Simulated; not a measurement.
Total density of states per atom from the unnamed program at the PBE level (PAW), in 0.25 eV bins, energy from the Fermi level:

```csv
E (eV),states/eV/atom
-6.50,0.00
-6.25,1.13
-6.00,1.85
-5.75,0.39
-5.50,0.62
-5.25,0.58
-5.00,0.56
-4.75,1.28
-4.50,1.11
-4.25,0.41
-4.00,0.34
-3.75,2.55
-3.50,2.10
-3.25,4.93
-3.00,3.62
-2.75,4.92
-2.50,0.78
-2.25,1.07
-2.00,1.12
-1.75,0.78
-1.50,1.08
-1.25,0.44
-1.00,0.52
-0.75,1.15
-0.50,0.94
-0.25,0.35
0.00,0.05
0.25,0.03
0.50,0.05
0.75,0.06
1.00,0.09
1.25,0.11
1.50,0.15
1.75,0.24
2.00,0.44
2.25,0.28
2.50,0.35
2.75,0.47
3.00,0.54
3.25,0.31
3.50,0.50
3.75,0.37
4.00,0.29
4.25,0.24
4.50,0.18
4.75,0.35
```

### Question
Which compound is it?
A) CrO2, rutile
B) Ag2O, Pn-3m (Ag on 4c, O on 2a)
C) La, dhcp (α-La type)
D) BeSe, zinc blende

### Answer
B, Ag2O, Pn-3m (Ag on 4c, O on 2a). Within 0.5 eV of the Fermi level: Ag 4d 50 %, O 2p 32 %, Ag 5s 15 %. Projections are on Löwdin-orthogonalised atomic valence shells; empty p or d shells of many metals are not among them.

Symmetry was held in the PBE relaxation; of distortions, only those at the zone centre were tested. The run is not spin-polarised. The measured gap is 1.20 eV (photoconductivity; temperature not stated; as given in Jiangang He, Cesare Franchini, Journal of Physics Condensed Matter (2017), arXiv:1706.08159), which this level misses. Spin–orbit coupling is left out wherever it is not named.

Potentials: the later of the program's two PAW sets.
